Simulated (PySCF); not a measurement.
# C₄H₉F: geometry, NMR shifts and spin-spin couplings

Aim: predict the NMR shifts and spin-spin couplings of C₄H₉F (`CC(C)(C)F`).

The runs use PySCF 2.14.0, with density-fitted response routines of our own; the level of theory stands in each step. All values are computed, except where a source is named. Atoms count from 0, in the outputs and in this text.

## Step 1: The starting structure

14 atoms, charge 0, multiplicity 1; geometry from: MMFF94s.

Bonds of the start (Å): C0–C1 1.52, C1–C2 1.52, C1–C3 1.52, C1–F4 1.37, C0–H5 1.09, C0–H6 1.10, C0–H7 1.10, C2–H8 1.09, C2–H9 1.10, C2–H10 1.10, C3–H11 1.10, C3–H12 1.09, C3–H13 1.10.

## Step 2: Geometry optimisation at PBE0-D3(BJ)/def2-SVP

The job: settings as JSON, then the geometry in Å.

```
{"job": {"xc": "PBE0", "basis": "def2-SVP", "d3": "d3bj", "grid": 1, "kind": "geom"}, "charge": 0, "multiplicity": 1}
C      1.255195     0.020554    -0.734729
C      0.161587    -0.073257     0.321493
C     -0.801679    -1.213572     0.017870
C     -0.578961     1.249891     0.467272
F      0.762455    -0.345669     1.516976
H      0.843191     0.238502    -1.725263
H      1.974494     0.805206    -0.476488
H      1.818791    -0.916991    -0.790662
H     -1.322376    -1.060858    -0.932897
H     -1.549179    -1.308981     0.812791
H     -0.266917    -2.168417    -0.027494
H      0.114629     2.051781     0.742342
H     -1.087917     1.532800    -0.459729
H     -1.323314     1.189011     1.268517
```

The run is started by

```console
OMP_NUM_THREADS=1 python probes_run.py task.json out
```

One launch serves the whole session: the jobs run in the order shown.

**Question.** This job is followed by: GIAO PBE0/pcSseg-1 NMR shielding, non-relativistic, gas phase; B3LYP/pcJ-1 indirect spin-spin coupling, non-relativistic, gas phase. What will the session give for the following? point group; rotational constants (main isotopes); ¹³C shifts against TMS (PBE0/pcSseg-1, means over atoms taken as alike); ¹H shifts against TMS (PBE0/pcSseg-1, means over atoms taken as alike); ¹⁹F shifts against CFCl3 (PBE0/pcSseg-1); largest coupling of the table (B3LYP/pcJ-1).

**Answer**, as computed:

| quantity | value |
| --- | --- |
| point group | C3v |
| rotational constants (main isotopes) | 4.75, 4.75, 4.54 GHz |
| ¹³C shifts against TMS (PBE0/pcSseg-1, means over atoms taken as alike) | 89.9, 29.8 ppm |
| ¹H shifts against TMS (PBE0/pcSseg-1, means over atoms taken as alike) | 1.28 ppm |
| ¹⁹F shifts against CFCl3 (PBE0/pcSseg-1) | -166.0 ppm |
| measured, and computed on the same scale | C1 δ 93.5, 89.9; C0 δ 28.3, 29.8; H5 δ 1.34, 1.28; F4 δ -130.8, -166.0 ppm |
| largest coupling of the table (B3LYP/pcJ-1) | ¹J(C,F) C1–F4, -217.3 Hz |

What this shows: The optimisation took 3 steps and gained 0.026 eV; among the close pairs (by a distance rule), C1–F4 changed most, from 1.365 to 1.397 Å. No frequency check was run at this level, so the end point may be a saddle. At PBE0/pcSseg-1: The largest span, 87 ppm, is at C1, where the paramagnetic term is -146 ppm. Against the measured ¹³C shifts the unscaled results are off by 2.5 ppm on average (signed mean -1.0, 2 signals). The one measured ¹H shift is missed by -0.06 ppm (computed less measured, unscaled). The one measured ¹⁹F shift is missed by -35.2 ppm (computed less measured, unscaled). Vibration, temperature and solvent are missing from the calculation, and it holds one conformer, so part of the miss against the measured shifts is not the functional's. In the run at B3LYP/pcJ-1, the largest coupling of the table is C1–F4, -217.3 Hz, of which the Fermi-contact term gives -266.1 Hz.

**Sources of the measured values.**

Pretsch, Buehlmann, Badertscher, Structure Determination of Organic Compounds, 4th ed. (2009) reports, for a solution: ¹³C shift of C1 against TMS 93.5 ppm; ¹³C shift of C0, C2, C3 against TMS 28.3 ppm; ¹H shift of H5, H6, H7, H8, H9 and 4 more against TMS 1.34 ppm.

From G. Saielli, R. Bini, A. Bagno, Computational 19F NMR. 2. Organic compounds, RSC Adv. 2014, ESI (exp. from Berger-Braun-Kalinowski 1994 and Everett 1995): ¹⁹F shift of F4 against CFCl3 (phase not stated) -130.8 ppm.

Wall times with 14 atoms in the input: PBE0/pcSseg-1 NMR shielding, 14 s; PBE0-D3(BJ)/def2-SVP geometry optimisation, 17 s; B3LYP/pcJ-1 indirect spin-spin coupling, 24 s. They ran on one thread of Intel Xeon at 2.3 GHz. The times give a sense of scale, and aren't a controlled comparison. The hosts were shared with other jobs.
